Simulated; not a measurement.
# AlNaH₂ (singlet): B2PLYP, RKS PBE0, RPA-PBE over a scan of the scale of all distances, cc-pVDZ

How well do these functionals follow the top wave-function level for AlNaH₂ (singlet) over a scan of the scale of all distances?

Method: cc-pVDZ, all electrons in the functionals, frozen cores in the correlation of double hybrids and RPA; program: unnamed code, Gaussian basis.

Plan: B2PLYP, RKS PBE0, RPA-PBE, at 0.889; 1.000; 1.107; 1.278; 1.484; 1.766; 1.990; 2.418 (not every functional at every point).

38 further runs of the same task are left out: 24 for a known fault of the program, 12 that didn't finish, 2 set aside as unsound or not needed.

## (1) The system

The geometry derives from a PBE0/def2-TZVP stationary point (not a proven minimum). All distances are scaled together.

4 atoms, charge 0, spin multiplicity 1.

Atoms are counted from 1 here; the program's logs count them from 0.

Bond lengths: Al1–H3 1.618 Å, Al1–H4 1.618 Å. Angles: H3–Al1–H4 108.1°.

No dispersion term is added.

The geometry shown and the zero of energy belong to the point 1.000. The yardstick, FCI, and other wave-function levels (R restricted, U unrestricted, valence and pair active spaces) come from earlier runs.

## (2) B2PLYP, 0.889

Contents of in.yaml:

```yaml
crystal:
  periodic: [false, false, false]
  atoms:
    - {symbol: Al, position_ang: [0.000000, 0.000000, 1.108508]}
    - {symbol: Na, position_ang: [0.000000, 0.000000, -1.472215]}
    - {symbol: H, position_ang: [0.000000, 1.165011, 1.952807]}
    - {symbol: H, position_ang: [0.000000, -1.165011, 1.952807]}
basis:
  gaussian: {orbitals: cc-pVDZ}
magnetization: {spin_polarized: true, initial_magnetization: 0}
hamiltonian: {xc: {name: B2PLYP}}
correlation: {electrons: outside_noble_gas}
```

Started as:

```console
> dft run in.yaml --threads 1 --pin off --events-out ev --progress --plain --max-ram 2393MiB
```

Standard output:

```text
Functional definition: B2PLYP
  name "B2PLYP"
  cite "Grimme, J. Chem. Phys. 124, 034108 (2006) doi:10.1063/1.2148954"
  cite "Becke, Phys. Rev. A 38, 3098 (1988) doi:10.1103/PhysRevA.38.3098"
  cite "Lee, Yang & Parr, Phys. Rev. B 37, 785 (1988) doi:10.1103/PhysRevB.37.785"
  parameter a = 0.53
  parameter c = 0.27
  exchange = (1 - a)*b88_x + a*exact_x
  correlation = (1 - c)*lyp_c + c*(mp2_os + mp2_ss)
433 factors; integrals over basis functions are off by at most 8.9e-4 eV
mean field evaluation 1: about -11035.9056 eV, gradient 6.9e0 eV
mean field evaluation 2: about -11035.9232 eV, gradient 6.9e0 eV
mean field evaluation 4: about -11036.5412 eV, gradient 2.7e-1 eV
mean field evaluation 8: about -11036.5426 eV, gradient 6.7e-3 eV
mean field evaluation 16: about -11036.5426 eV, gradient 3.0e-6 eV
mean field evaluation 32: about -11035.3263 eV, gradient 4.3e0 eV
mean field -11036.54262774 eV, -405.5854607323 hartree, gradient 3.0e-6 eV, S^2 0.000000; 4 other end points of the search recorded, 0 dependent functions left out
10 core orbitals not correlated: weight in the atoms' cores, before any rotation towards them, 1.000 or more for the frozen orbitals, at most 0.000 for the correlated occupied ones
reference -11036.54278016 eV, -405.5854663336 hartree; 3, 3 occupied and 33, 33 virtual orbitals, 433 factors
second order -2.73782570 eV of doubles, -0.00000000 eV of singles
Total energy: -11037.28199310 eV, -405.6126319080 hartree
```

Run time: 7 s. Hardware: 1 thread of Arm Neoverse N1, shared host.

From the report: ⟨S²⟩ of the determinant 0.000 (pure singlet: 0.00).

## (3) B2PLYP, 1.000

Contents of in.yaml:

```yaml
crystal:
  periodic: [false, false, false]
  atoms:
    - {symbol: Al, position_ang: [0.000000, 0.000000, 1.246916]}
    - {symbol: Na, position_ang: [0.000000, 0.000000, -1.656035]}
    - {symbol: H, position_ang: [0.000000, 1.310474, 2.196633]}
    - {symbol: H, position_ang: [0.000000, -1.310474, 2.196633]}
basis:
  gaussian: {orbitals: cc-pVDZ}
magnetization: {spin_polarized: true, initial_magnetization: 0}
hamiltonian: {xc: {name: B2PLYP}}
correlation: {electrons: outside_noble_gas}
```

The command is unchanged.

Standard output, cut to the lines that bear on the results:

```text
Functional definition: B2PLYP
  name "B2PLYP"
  cite "Grimme, J. Chem. Phys. 124, 034108 (2006) doi:10.1063/1.2148954"
  cite "Becke, Phys. Rev. A 38, 3098 (1988) doi:10.1103/PhysRevA.38.3098"
  cite "Lee, Yang & Parr, Phys. Rev. B 37, 785 (1988) doi:10.1103/PhysRevB.37.785"
[...]
433 factors; integrals over basis functions are off by at most 1.1e-3 eV
[...]
mean field -11037.22824000 eV, -405.6106565179 hartree, gradient 3.6e-6 eV, S^2 0.000000; 4 other end points of the search recorded, 0 dependent functions left out
10 core orbitals not correlated: weight in the atoms' cores, before any rotation towards them, 1.000 or more for the frozen orbitals, at most 0.000 for the correlated occupied ones
reference -11037.22839559 eV, -405.6106622357 hartree; 3, 3 occupied and 33, 33 virtual orbitals, 433 factors
second order -2.71481732 eV of doubles, -0.00000000 eV of singles
Total energy: -11037.96139626 eV, -405.6375995137 hartree
```

It took 7.5 s on 1 thread of Arm Neoverse N1, shared host.

From the report: ⟨S²⟩ of the determinant 0.000 (pure singlet: 0.00).

## (4) B2PLYP, 1.107

Contents of in.yaml:

```yaml
crystal:
  periodic: [false, false, false]
  atoms:
    - {symbol: Al, position_ang: [0.000000, 0.000000, 1.380336]}
    - {symbol: Na, position_ang: [0.000000, 0.000000, -1.833231]}
    - {symbol: H, position_ang: [0.000000, 1.450695, 2.431673]}
    - {symbol: H, position_ang: [0.000000, -1.450695, 2.431673]}
basis:
  gaussian: {orbitals: cc-pVDZ}
hamiltonian: {xc: {name: B2PLYP}}
correlation: {electrons: outside_noble_gas}
```

Same command.

Standard output, cut to the lines that bear on the results:

```text
Functional definition: B2PLYP
  name "B2PLYP"
  cite "Grimme, J. Chem. Phys. 124, 034108 (2006) doi:10.1063/1.2148954"
  cite "Becke, Phys. Rev. A 38, 3098 (1988) doi:10.1103/PhysRevA.38.3098"
  cite "Lee, Yang & Parr, Phys. Rev. B 37, 785 (1988) doi:10.1103/PhysRevB.37.785"
[...]
433 factors; integrals over basis functions are off by at most 1.2e-3 eV
[...]
mean field -11036.85140609 eV, -405.5968081271 hartree, gradient 7.8e-6 eV, S^2 0.000000; 0 other end points of the search recorded, 0 dependent functions left out
10 core orbitals not correlated: weight in the atoms' cores, before any rotation towards them, 1.000 or more for the frozen orbitals, at most 0.000 for the correlated occupied ones
reference -11036.85156434 eV, -405.5968139427 hartree; 3, 3 occupied and 33, 33 virtual orbitals, 433 factors
second order -2.74619803 eV of doubles, -0.00000000 eV of singles
Total energy: -11037.59303781 eV, -405.6240625901 hartree
```

It took 2.6 s on 1 thread of Arm Neoverse N1, shared host.

From 1.000: +8.5 kcal/mol.

## (5) B2PLYP, 1.278

Contents of in.yaml:

```yaml
crystal:
  periodic: [false, false, false]
  atoms:
    - {symbol: Al, position_ang: [0.000000, 0.000000, 1.593559]}
    - {symbol: Na, position_ang: [0.000000, 0.000000, -2.116413]}
    - {symbol: H, position_ang: [0.000000, 1.674786, 2.807297]}
    - {symbol: H, position_ang: [0.000000, -1.674786, 2.807297]}
basis:
  gaussian: {orbitals: cc-pVDZ}
magnetization: {spin_polarized: true, initial_magnetization: 0}
hamiltonian: {xc: {name: B2PLYP}}
correlation: {electrons: outside_noble_gas}
```

Same command.

Standard output, cut to the lines that bear on the results:

```text
Functional definition: B2PLYP
  name "B2PLYP"
  cite "Grimme, J. Chem. Phys. 124, 034108 (2006) doi:10.1063/1.2148954"
  cite "Becke, Phys. Rev. A 38, 3098 (1988) doi:10.1103/PhysRevA.38.3098"
  cite "Lee, Yang & Parr, Phys. Rev. B 37, 785 (1988) doi:10.1103/PhysRevB.37.785"
[...]
433 factors; integrals over basis functions are off by at most 1.2e-3 eV
[...]
mean field -11035.40460883 eV, -405.5436393087 hartree, gradient 1.3e-6 eV, S^2 0.000000; 4 other end points of the search recorded, 0 dependent functions left out
10 core orbitals not correlated: weight in the atoms' cores, before any rotation towards them, 1.000 or more for the frozen orbitals, at most 0.000 for the correlated occupied ones
reference -11035.40477205 eV, -405.5436453068 hartree; 3, 3 occupied and 33, 33 virtual orbitals, 433 factors
second order -2.89197596 eV of doubles, -0.00000000 eV of singles
Total energy: -11036.18560556 eV, -405.5723404090 hartree
```

It took 12 s on 1 thread of Arm Neoverse N1, shared host.

From the report: ⟨S²⟩ of the determinant 0.000 (pure singlet: 0.00).

From 1.000: +41.0 kcal/mol.

## (6) B2PLYP, 1.484

Contents of in.yaml:

```yaml
crystal:
  periodic: [false, false, false]
  atoms:
    - {symbol: Al, position_ang: [0.000000, 0.000000, 1.850423]}
    - {symbol: Na, position_ang: [0.000000, 0.000000, -2.457556]}
    - {symbol: H, position_ang: [0.000000, 1.944743, 3.259803]}
    - {symbol: H, position_ang: [0.000000, -1.944743, 3.259803]}
basis:
  gaussian: {orbitals: cc-pVDZ}
magnetization: {spin_polarized: true, initial_magnetization: 0}
hamiltonian: {xc: {name: B2PLYP}}
correlation: {electrons: outside_noble_gas}
```

Launched as before.

Standard output, cut to the lines that bear on the results:

```text
Functional definition: B2PLYP
  name "B2PLYP"
  cite "Grimme, J. Chem. Phys. 124, 034108 (2006) doi:10.1063/1.2148954"
  cite "Becke, Phys. Rev. A 38, 3098 (1988) doi:10.1103/PhysRevA.38.3098"
  cite "Lee, Yang & Parr, Phys. Rev. B 37, 785 (1988) doi:10.1103/PhysRevB.37.785"
[...]
433 factors; integrals over basis functions are off by at most 9.3e-4 eV
[...]
mean field -11033.61876258 eV, -405.4780106694 hartree, gradient 4.1e-6 eV, S^2 0.700554; 9 other end points of the search recorded, 0 dependent functions left out
10 core orbitals not correlated: weight in the atoms' cores, before any rotation towards them, 1.000 or more for the frozen orbitals, at most 0.000 for the correlated occupied ones
reference -11033.61893259 eV, -405.4780169171 hartree; 3, 3 occupied and 33, 33 virtual orbitals, 433 factors
second order -2.42677757 eV of doubles, -0.00000000 eV of singles
Total energy: -11034.27416253 eV, -405.5020961734 hartree
```

Run time: 23 s. Hardware: 1 thread of Arm Neoverse N1, shared host.

From the report: ⟨S²⟩ of the determinant 0.701 (pure singlet: 0.00). The determinant is far from a pure spin state, so its energy mixes those of several spin states (harmless only where they are near-degenerate, as at dissociation).

From 1.000: +85.0 kcal/mol.

## (7) B2PLYP, 1.766

Contents of in.yaml:

```yaml
crystal:
  periodic: [false, false, false]
  atoms:
    - {symbol: Al, position_ang: [0.000000, 0.000000, 2.202054]}
    - {symbol: Na, position_ang: [0.000000, 0.000000, -2.924558]}
    - {symbol: H, position_ang: [0.000000, 2.314297, 3.879254]}
    - {symbol: H, position_ang: [0.000000, -2.314297, 3.879254]}
basis:
  gaussian: {orbitals: cc-pVDZ}
magnetization: {spin_polarized: true, initial_magnetization: 0}
hamiltonian: {xc: {name: B2PLYP}}
correlation: {electrons: outside_noble_gas}
```

The command is unchanged.

Standard output, cut to the lines that bear on the results:

```text
Functional definition: B2PLYP
  name "B2PLYP"
  cite "Grimme, J. Chem. Phys. 124, 034108 (2006) doi:10.1063/1.2148954"
  cite "Becke, Phys. Rev. A 38, 3098 (1988) doi:10.1103/PhysRevA.38.3098"
  cite "Lee, Yang & Parr, Phys. Rev. B 37, 785 (1988) doi:10.1103/PhysRevB.37.785"
[...]
433 factors; integrals over basis functions are off by at most 6.3e-4 eV
[...]
mean field -11032.24845225 eV, -405.4276526936 hartree, gradient 3.4e-6 eV, S^2 1.309483; 12 other end points of the search recorded, 0 dependent functions left out
10 core orbitals not correlated: weight in the atoms' cores, before any rotation towards them, 1.000 or more for the frozen orbitals, at most 0.000 for the correlated occupied ones
reference -11032.24863886 eV, -405.4276595516 hartree; 3, 3 occupied and 33, 33 virtual orbitals, 433 factors
second order -1.77778667 eV of doubles, -0.00000000 eV of singles
Total energy: -11032.72864126 eV, -405.4452993144 hartree
```

Run time: 22 s. Hardware: 1 thread of Arm Neoverse N1, shared host.

From the report: ⟨S²⟩ of the determinant 1.309 (pure singlet: 0.00). The determinant is far from a pure spin state, so its energy mixes those of several spin states (harmless only where they are near-degenerate, as at dissociation).

From 1.000: +120.7 kcal/mol.

## (8) B2PLYP, 1.990

Contents of in.yaml:

```yaml
crystal:
  periodic: [false, false, false]
  atoms:
    - {symbol: Al, position_ang: [0.000000, 0.000000, 2.481363]}
    - {symbol: Na, position_ang: [0.000000, 0.000000, -3.295510]}
    - {symbol: H, position_ang: [0.000000, 2.607843, 4.371300]}
    - {symbol: H, position_ang: [0.000000, -2.607843, 4.371300]}
basis:
  gaussian: {orbitals: cc-pVDZ}
magnetization: {spin_polarized: true, initial_magnetization: 0}
hamiltonian: {xc: {name: B2PLYP}}
correlation: {electrons: outside_noble_gas}
```

Launched as before.

Standard output, cut to the lines that bear on the results:

```text
Functional definition: B2PLYP
  name "B2PLYP"
  cite "Grimme, J. Chem. Phys. 124, 034108 (2006) doi:10.1063/1.2148954"
  cite "Becke, Phys. Rev. A 38, 3098 (1988) doi:10.1103/PhysRevA.38.3098"
  cite "Lee, Yang & Parr, Phys. Rev. B 37, 785 (1988) doi:10.1103/PhysRevB.37.785"
[...]
435 factors; integrals over basis functions are off by at most 3.5e-4 eV
[...]
mean field -11031.72255040 eV, -405.4083261571 hartree, gradient 4.6e-6 eV, S^2 1.576660; 14 other end points of the search recorded, 0 dependent functions left out
10 core orbitals not correlated: weight in the atoms' cores, before any rotation towards them, 1.000 or more for the frozen orbitals, at most 0.000 for the correlated occupied ones
reference -11031.72274865 eV, -405.4083334427 hartree; 3, 3 occupied and 33, 33 virtual orbitals, 435 factors
second order -1.47839052 eV of doubles, -0.00000000 eV of singles
Total energy: -11032.12191409 eV, -405.4230025020 hartree
```

Wall time 23 s (1 thread of Arm Neoverse N1, shared host).

From the report: ⟨S²⟩ of the determinant 1.577 (pure singlet: 0.00). The determinant is far from a pure spin state, so its energy mixes those of several spin states (harmless only where they are near-degenerate, as at dissociation).

From 1.000: +134.7 kcal/mol.

## (9) B2PLYP, 2.418

Contents of in.yaml:

```yaml
crystal:
  periodic: [false, false, false]
  atoms:
    - {symbol: Al, position_ang: [0.000000, 0.000000, 3.015043]}
    - {symbol: Na, position_ang: [0.000000, 0.000000, -4.004293]}
    - {symbol: H, position_ang: [0.000000, 3.168726, 5.311459]}
    - {symbol: H, position_ang: [0.000000, -3.168726, 5.311459]}
basis:
  gaussian: {orbitals: cc-pVDZ}
magnetization: {spin_polarized: true, initial_magnetization: 0}
hamiltonian: {xc: {name: B2PLYP}}
correlation: {electrons: outside_noble_gas}
```

The command is unchanged.

Standard output, cut to the lines that bear on the results:

```text
Functional definition: B2PLYP
  name "B2PLYP"
  cite "Grimme, J. Chem. Phys. 124, 034108 (2006) doi:10.1063/1.2148954"
  cite "Becke, Phys. Rev. A 38, 3098 (1988) doi:10.1103/PhysRevA.38.3098"
  cite "Lee, Yang & Parr, Phys. Rev. B 37, 785 (1988) doi:10.1103/PhysRevB.37.785"
[...]
439 factors; integrals over basis functions are off by at most 2.2e-4 eV
[...]
mean field -11031.30031457 eV, -405.3928092766 hartree, gradient 2.0e-6 eV, S^2 1.870683; 9 other end points of the search recorded, 0 dependent functions left out
10 core orbitals not correlated: weight in the atoms' cores, before any rotation towards them, 1.000 or more for the frozen orbitals, at most 0.000 for the correlated occupied ones
reference -11031.30053979 eV, -405.3928175532 hartree; 3, 3 occupied and 33, 33 virtual orbitals, 439 factors
second order -1.21767943 eV of doubles, -0.00000000 eV of singles
Total energy: -11031.62931323 eV, -405.4048997544 hartree
```

It took 21 s on 1 thread of Arm Neoverse N1, shared host.

From the report: ⟨S²⟩ of the determinant 1.871 (pure singlet: 0.00). The determinant is far from a pure spin state, so its energy mixes those of several spin states (harmless only where they are near-degenerate, as at dissociation).

From 1.000: +146.0 kcal/mol.

## (10) RKS PBE0, 0.889

Contents of in.yaml:

```yaml
crystal:
  periodic: [false, false, false]
  atoms:
    - {symbol: Al, position_ang: [0.000000, 0.000000, 1.108508]}
    - {symbol: Na, position_ang: [0.000000, 0.000000, -1.472215]}
    - {symbol: H, position_ang: [0.000000, 1.165011, 1.952807]}
    - {symbol: H, position_ang: [0.000000, -1.165011, 1.952807]}
basis:
  gaussian: {orbitals: cc-pVDZ}
hamiltonian: {xc: {name: PBE0}}
```

Launched as before.

Standard output:

```text
Functional definition: PBE0
  name "PBE0"
  cite "Adamo & Barone, J. Chem. Phys. 110, 6158 (1999) doi:10.1063/1.478522"
  cite "Perdew, Burke & Ernzerhof, Phys. Rev. Lett. 77, 3865 (1996) doi:10.1103/PhysRevLett.77.3865"
  parent pbe
  parameter a = 0.25
  parameter kappa = 0.804
  parameter beta = 0.06672455060314922
  exchange = (1 - a)*pbe_x(kappa = kappa, mu = beta*pi^2/3) + a*exact_x
  correlation = pbe_c(beta = beta)
433 factors; integrals over basis functions are off by at most 8.9e-4 eV
mean field evaluation 1: about -11036.8611 eV, gradient 1.3e1 eV
mean field evaluation 2: about -11037.4983 eV, gradient 7.8e0 eV
mean field evaluation 4: about -11037.9388 eV, gradient 2.1e-1 eV
mean field evaluation 8: about -11037.9395 eV, gradient 3.1e-3 eV
mean field -11037.93947893 eV, -405.6367940664 hartree, gradient 3.1e-5 eV, S^2 0.000000; 0 other end points of the search recorded, 0 dependent functions left out
reference -11037.93951592 eV, -405.6367954260 hartree; 13, 13 occupied and 33, 33 virtual orbitals, 433 factors
Total energy: -11037.93951592 eV, -405.6367954260 hartree
```

Run time: 1.6 s. Hardware: 1 thread of Arm Neoverse N1, shared host.

## (11) RKS PBE0, 1.000

Contents of in.yaml:

```yaml
crystal:
  periodic: [false, false, false]
  atoms:
    - {symbol: Al, position_ang: [0.000000, 0.000000, 1.246916]}
    - {symbol: Na, position_ang: [0.000000, 0.000000, -1.656035]}
    - {symbol: H, position_ang: [0.000000, 1.310474, 2.196633]}
    - {symbol: H, position_ang: [0.000000, -1.310474, 2.196633]}
basis:
  gaussian: {orbitals: cc-pVDZ}
hamiltonian: {xc: {name: PBE0}}
```

The command is unchanged.

Standard output:

```text
Functional definition: PBE0
  name "PBE0"
  cite "Adamo & Barone, J. Chem. Phys. 110, 6158 (1999) doi:10.1063/1.478522"
  cite "Perdew, Burke & Ernzerhof, Phys. Rev. Lett. 77, 3865 (1996) doi:10.1103/PhysRevLett.77.3865"
  parent pbe
  parameter a = 0.25
  parameter kappa = 0.804
  parameter beta = 0.06672455060314922
  exchange = (1 - a)*pbe_x(kappa = kappa, mu = beta*pi^2/3) + a*exact_x
  correlation = pbe_c(beta = beta)
433 factors; integrals over basis functions are off by at most 1.1e-3 eV
mean field evaluation 1: about -11037.6539 eV, gradient 1.2e1 eV
mean field evaluation 2: about -11038.2145 eV, gradient 7.2e0 eV
mean field evaluation 4: about -11038.6501 eV, gradient 2.8e-1 eV
mean field evaluation 8: about -11038.6492 eV, gradient 3.8e-3 eV
mean field -11038.64918818 eV, -405.6628754005 hartree, gradient 4.3e-5 eV, S^2 0.000000; 0 other end points of the search recorded, 0 dependent functions left out
reference -11038.64922546 eV, -405.6628767706 hartree; 13, 13 occupied and 33, 33 virtual orbitals, 433 factors
Total energy: -11038.64922546 eV, -405.6628767706 hartree
```

Run time: 1.6 s. Hardware: 1 thread of Arm Neoverse N1, shared host.

## (12) RKS PBE0, 1.278

Contents of in.yaml:

```yaml
crystal:
  periodic: [false, false, false]
  atoms:
    - {symbol: Al, position_ang: [0.000000, 0.000000, 1.593559]}
    - {symbol: Na, position_ang: [0.000000, 0.000000, -2.116413]}
    - {symbol: H, position_ang: [0.000000, 1.674786, 2.807297]}
    - {symbol: H, position_ang: [0.000000, -1.674786, 2.807297]}
basis:
  gaussian: {orbitals: cc-pVDZ}
hamiltonian: {xc: {name: PBE0}}
```

The command is unchanged.

Standard output:

```text
Functional definition: PBE0
  name "PBE0"
  cite "Adamo & Barone, J. Chem. Phys. 110, 6158 (1999) doi:10.1063/1.478522"
  cite "Perdew, Burke & Ernzerhof, Phys. Rev. Lett. 77, 3865 (1996) doi:10.1103/PhysRevLett.77.3865"
  parent pbe
  parameter a = 0.25
  parameter kappa = 0.804
  parameter beta = 0.06672455060314922
  exchange = (1 - a)*pbe_x(kappa = kappa, mu = beta*pi^2/3) + a*exact_x
  correlation = pbe_c(beta = beta)
433 factors; integrals over basis functions are off by at most 1.2e-3 eV
mean field evaluation 1: about -11035.2716 eV, gradient 1.3e1 eV
mean field evaluation 2: about -11033.5228 eV, gradient 1.7e1 eV
mean field evaluation 4: about -11036.9209 eV, gradient 1.7e0 eV
mean field evaluation 8: about -11036.9406 eV, gradient 2.6e-2 eV
mean field evaluation 16: about -11036.9406 eV, gradient 9.8e-6 eV
mean field -11036.94064702 eV, -405.6000876708 hartree, gradient 9.8e-6 eV, S^2 0.000000; 0 other end points of the search recorded, 0 dependent functions left out
reference -11036.94068498 eV, -405.6000890661 hartree; 13, 13 occupied and 33, 33 virtual orbitals, 433 factors
Total energy: -11036.94068498 eV, -405.6000890661 hartree
```

Wall time 1.7 s (1 thread of Arm Neoverse N1, shared host).

From 1.000: +39.4 kcal/mol.

## (13) RKS PBE0, 1.484

Contents of in.yaml:

```yaml
crystal:
  periodic: [false, false, false]
  atoms:
    - {symbol: Al, position_ang: [0.000000, 0.000000, 1.850423]}
    - {symbol: Na, position_ang: [0.000000, 0.000000, -2.457556]}
    - {symbol: H, position_ang: [0.000000, 1.944743, 3.259803]}
    - {symbol: H, position_ang: [0.000000, -1.944743, 3.259803]}
basis:
  gaussian: {orbitals: cc-pVDZ}
hamiltonian: {xc: {name: PBE0}}
```

The command is unchanged.

Standard output:

```text
Functional definition: PBE0
  name "PBE0"
  cite "Adamo & Barone, J. Chem. Phys. 110, 6158 (1999) doi:10.1063/1.478522"
  cite "Perdew, Burke & Ernzerhof, Phys. Rev. Lett. 77, 3865 (1996) doi:10.1103/PhysRevLett.77.3865"
  parent pbe
  parameter a = 0.25
  parameter kappa = 0.804
  parameter beta = 0.06672455060314922
  exchange = (1 - a)*pbe_x(kappa = kappa, mu = beta*pi^2/3) + a*exact_x
  correlation = pbe_c(beta = beta)
433 factors; integrals over basis functions are off by at most 9.3e-4 eV
mean field evaluation 1: about -11032.2807 eV, gradient 1.7e1 eV
mean field evaluation 2: about -11009.7308 eV, gradient 3.6e1 eV
mean field evaluation 4: about -11034.8469 eV, gradient 4.8e0 eV
mean field evaluation 8: about -11035.0822 eV, gradient 4.9e-1 eV
mean field evaluation 16: about -11035.0855 eV, gradient 4.6e-6 eV
mean field -11035.08546729 eV, -405.5319110734 hartree, gradient 3.8e-6 eV, S^2 0.000000; 0 other end points of the search recorded, 0 dependent functions left out
reference -11035.08550601 eV, -405.5319124963 hartree; 13, 13 occupied and 33, 33 virtual orbitals, 433 factors
Total energy: -11035.08550601 eV, -405.5319124963 hartree
```

Run time: 1.7 s. Hardware: 1 thread of Arm Neoverse N1, shared host.

From 1.000: +82.2 kcal/mol.

[end of part 1 of 2]
